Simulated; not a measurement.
**SiH₂O+ (doublet): correlated methods under varied settings**

What do other methods and options give for SiH₂O+ (doublet) at this geometry, and how long do they take?

The runs use an electronic-structure code, Gaussian basis; the settings change from run to run.

38 further runs of the same task are left out: 14 for a known fault of the program, 11 that didn't finish, 13 set aside as unsound or not needed.

## Step 1: The system

The geometry is a PBE0/def2-TZVP stationary point (not a proven minimum) of the parent state, kept for this charge and spin.

4 atoms, charge 1, spin multiplicity 2.

Atoms are counted from 1 here; the program's logs count them from 0.

Bond lengths: Si1–O2 1.654 Å, Si1–H3 1.497 Å, O2–H4 0.960 Å. Angles: O2–Si1–H3 116.3°, Si1–O2–H4 116.5°.

## Step 2: CASSCF(1,4)/def2-SVP

Input file in.yaml:

```yaml
crystal:
  periodic: [false, false, false]
  atoms:
    - {symbol: Si, position_ang: [0.025157, -0.096377, 0.597723]}
    - {symbol: O, position_ang: [-0.094714, 0.094069, -1.040960]}
    - {symbol: H, position_ang: [0.079727, 1.161161, 1.408550]}
    - {symbol: H, position_ang: [0.722716, 0.031127, -1.540129]}
basis:
  gaussian: {orbitals: def2-SVP}
total_charge: 1
magnetization: {spin_polarized: false, initial_magnetization: 1}
correlation: {active_space: {window: {electrons: 1, orbitals: 4}}}
scf: {lower_state_search: light}
```

Launch:

```console
> dft run in.yaml --threads 1 --pin off --events-out ev --progress --plain --max-ram 2393MiB
```

Output:

```text
Functional definition: HF
  name "HF"
  cite "Fock, Z. Phys. 61, 126 (1930) doi:10.1007/BF01340294"
  parent pbe
  exchange = exact_x
  correlation = 0
401 factors; integrals over basis functions are off by at most 9.7e-4 eV
mean field evaluation 1: about -9909.9436 eV, gradient 6.3e1 eV
mean field evaluation 2: about -9909.9437 eV, gradient 6.3e1 eV
mean field evaluation 4: about -9917.8604 eV, gradient 9.2e0 eV
mean field evaluation 8: about -9918.2092 eV, gradient 1.9e-1 eV
mean field evaluation 16: about -9913.7834 eV, gradient 7.4e0 eV
mean field -9918.20963856 eV, -364.4874814130 hartree, gradient 2.4e-6 eV, S^2 0.750000; 1 other end points of the search recorded, 0 dependent functions left out
reference -9918.20963856 eV, -364.4874814130 hartree; 12, 11 occupied and 30, 31 virtual orbitals, 401 factors
state -9918.20963856 eV, -364.4874814130 hartree
Total energy: -9918.20963856 eV, -364.4874814130 hartree
```

It took 0.54 s on 1 thread of Arm Neoverse V1, shared host.

From the report: 4 determinants; active occupations 1.00, 0.00, 0.00, 0.00. With so small a space the active step adds no correlation: the energy is the mean field's.

## Step 3: CCSDT(Q)/B on ROHF/STO-3G

Changes to in.yaml since step 2:

```diff
@@ -8,6 +8,6 @@
 basis:
-  gaussian: {orbitals: def2-SVP}
+  gaussian: {orbitals: STO-3G}
 total_charge: 1
 magnetization: {spin_polarized: false, initial_magnetization: 1}
-correlation: {active_space: {window: {electrons: 1, orbitals: 4}}}
+correlation: {method: ccsdt_q_b, electrons: valence}
 scf: {lower_state_search: light}
```

Launched as before.

Output, shortened:

```text
Functional definition: HF
  name "HF"
  cite "Fock, Z. Phys. 61, 126 (1930) doi:10.1007/BF01340294"
  parent pbe
[...]
265 factors; integrals over basis functions are off by at most 5.2e-8 eV
[...]
mean field -9805.39771800 eV, -360.3417197991 hartree, gradient 1.5e-6 eV, S^2 0.750000; 3 other end points of the search recorded, 0 dependent functions left out
[...]
determinant -9805.39771800 eV, -360.3417197991 hartree, with singles and doubles -9808.12616284 eV, -360.4419882978 hartree
determinant -9802.37077549 eV, -360.2304817138 hartree, with singles and doubles -9805.83478623 eV, -360.3577817605 hartree
6 core orbitals not correlated: weight in the atoms' cores, before any rotation towards them, 1.000 or more for the frozen orbitals, at most 0.000 for the correlated occupied ones
reference -9805.39771800 eV, -360.3417197991 hartree; 6, 5 occupied and 4, 5 virtual orbitals, 265 factors
second order -2.05213384 eV of doubles, -0.03428912 eV of singles
cycle   1  -2.33010781 eV  change   -2.4e-1 eV  update   1.2e-1
[...]
cycle  23  -2.91992450 eV  change   -2.8e-7 eV  update   1.1e-6
perturbative correction 0.00877617 eV, 0.0003225183 hartree
Total energy: -9808.30886633 eV, -360.4487025270 hartree
```

Run time: 0.72 s. Hardware: 1 thread of Arm Neoverse V1, shared host.

From the report: correlation -2.9111 eV; T1 0.047; largest double amplitude 0.07.

## Step 4: CASSCF(3,6)/cc-pVDZ

Changes to in.yaml since step 3:

```diff
@@ -8,6 +8,5 @@
 basis:
-  gaussian: {orbitals: STO-3G}
+  gaussian: {orbitals: cc-pVDZ}
 total_charge: 1
 magnetization: {spin_polarized: false, initial_magnetization: 1}
-correlation: {method: ccsdt_q_b, electrons: valence}
-scf: {lower_state_search: light}
+correlation: {active_space: {window: {electrons: 3, orbitals: 6}, states: [{multiplicity: 2, weights: [1, 1, 1]}], root: 0}}
```

Same command.

Output:

```text
Functional definition: HF
  name "HF"
  cite "Fock, Z. Phys. 61, 126 (1930) doi:10.1007/BF01340294"
  parent pbe
  exchange = exact_x
  correlation = 0
757 factors; integrals over basis functions are off by at most 1.5e-7 eV
mean field evaluation 1: about -9914.0405 eV, gradient 6.4e1 eV
mean field evaluation 2: about -9914.0804 eV, gradient 6.4e1 eV
mean field evaluation 4: about -9922.0562 eV, gradient 9.4e0 eV
mean field evaluation 8: about -9922.4320 eV, gradient 7.4e-1 eV
mean field evaluation 16: about -9922.4387 eV, gradient 2.9e-6 eV
mean field evaluation 32: about -9911.2168 eV, gradient 6.8e1 eV
mean field -9922.43872214 eV, -364.6428973680 hartree, gradient 2.9e-6 eV, S^2 0.750000; 1 other end points of the search recorded, 0 dependent functions left out
reference -9922.43872214 eV, -364.6428973680 hartree; 12, 11 occupied and 30, 31 virtual orbitals, 757 factors
state -9922.67007591 eV, -364.6513994624 hartree
state -9919.99826751 eV, -364.5532123147 hartree
state -9918.60999184 eV, -364.5021941247 hartree
Total energy: -9922.67007591 eV, -364.6513994624 hartree
```

It took 3.2 s on 1 thread of Arm Neoverse V1, shared host.

From the report: 90 determinants; active occupations (of the averaged states) 1.62, 0.97, 0.37, 0.02, 0.02, 0.00.

## Step 5: CCSDT on UHF/cc-pVDZ

Changes to in.yaml since step 4:

```diff
@@ -10,3 +10,3 @@
 total_charge: 1
-magnetization: {spin_polarized: false, initial_magnetization: 1}
-correlation: {active_space: {window: {electrons: 3, orbitals: 6}, states: [{multiplicity: 2, weights: [1, 1, 1]}], root: 0}}
+magnetization: {spin_polarized: true, initial_magnetization: 1}
+correlation: {method: ccsdt, electrons: outside_noble_gas}
```

The command is unchanged.

Output, shortened:

```text
Functional definition: HF
  name "HF"
  cite "Fock, Z. Phys. 61, 126 (1930) doi:10.1007/BF01340294"
  parent pbe
[...]
757 factors; integrals over basis functions are off by at most 1.5e-7 eV
[...]
mean field -9922.52958176 eV, -364.6462363977 hartree, gradient 2.2e-6 eV, S^2 0.764210; 1 other end points of the search recorded, 0 dependent functions left out
determinant -9922.52958176 eV, -364.6462363977 hartree, with singles and doubles -9929.84552663 eV, -364.9150924127 hartree
determinant -9919.74028766 eV, -364.5437317300 hartree, with singles and doubles -9927.30820543 eV, -364.8218475782 hartree
6 core orbitals not correlated: weight in the atoms' cores, before any rotation towards them, 1.000 or more for the frozen orbitals, at most 0.000 for the correlated occupied ones
reference -9922.52958176 eV, -364.6462363977 hartree; 6, 5 occupied and 30, 31 virtual orbitals, 757 factors
second order -6.84344142 eV of doubles, -0.00000000 eV of singles
cycle   1  -6.98226634 eV  change   -1.4e-1 eV  update   9.4e-2
[...]
cycle  20  -7.53390418 eV  change   -5.2e-7 eV  update   7.4e-7
Total energy: -9930.06348594 eV, -364.9231022696 hartree
```

Run time: 25 s. Hardware: 1 thread of Arm Neoverse V1, shared host; peak memory 0.25 GiB.

From the report: ⟨S²⟩ of the determinant 0.764 (pure doublet: 0.75); correlation -7.5339 eV; T1 0.026; largest double amplitude 0.04.

## Step 6: The runs in one table

Where basis and cores are those of an earlier UCCSDT(Q)/cc-pVDZ run (-9930.0867 eV), and the state is the same kind, the miss against it is given.

```csv
level,correlated,functions,energy (eV),from UCCSDT(Q) (meV),time
"CASSCF(1,4)/def2-SVP",,42,-9918.2096,,0.54 s
CCSDT(Q)/B on ROHF/STO-3G,valence,16,-9808.3089,,0.72 s
"CASSCF(3,6)/cc-pVDZ (lowest root of an average)",,42,-9922.6701,,3.2 s
CCSDT on UHF/cc-pVDZ,outside noble gas,42,-9930.0635,23.2,25 s
```

## Step 7: Results

| quantity | value |
| --- | --- |
| runs | 4 |
| quickest | CASSCF(1,4)/def2-SVP, 0.54 s |
| slowest | CCSDT on UHF/cc-pVDZ, 25 s |

Total energies in different bases, with other cores or another treatment of relativity can't be set against each other. CCSDT on UHF/cc-pVDZ took 46 times as long as CASSCF(1,4)/def2-SVP; the jobs differ in more than the method.
